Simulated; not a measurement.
CoSi₂ (fluorite or antifluorite type): measured values beside static-lattice DFT from the program (plane waves, PAW), each functional on its own relaxed cell.

Basis and source of the measured values:
- a, V: room temperature; as given in Ganesh Hegde, R. Chris Bowen, Applied Physics Letters (2014), arXiv:1405.1317
- ΔH_f: room temperature; 298 K; as given in Amanda Wang, Ryan Kingsbury, Matthew McDermott et al., Scientific Reports (2021), doi:10.1038/s41598-021-94550-5

| quantity | measured | LDA | PBE | r²SCAN |
|---|---|---|---|---|
| a (Å) | ___ | 5.274 | 5.360 | 5.315 |
| V (Å³/atom) | ___ | 12.22 | 12.83 | 12.51 |
| ΔH_f (eV/atom) | ___ | -0.62 | -0.47 | -0.40 |

Some entries are withheld; supply them.


- a (Å), measured: 5.365
- V (Å³/atom), measured: 12.87
- ΔH_f (eV/atom), measured: -0.36

Where the basis is not the static lattice, differences also hold thermal and zero-point effects, which the calculations leave out.

Began spin-polarised and lost the moments: CoSi2, fluorite or antifluorite type with r²SCAN. All cells were relaxed under the symmetry of their starts (and spin orders); stability against distortions was not tested throughout. Rows with no word on spin ran without spin polarisation.

Potentials: the later of the program's two PAW sets.

The program is a plane-wave DFT code.

Formation energies count from the lowest solids of the elements computed at the same level, not from gases.
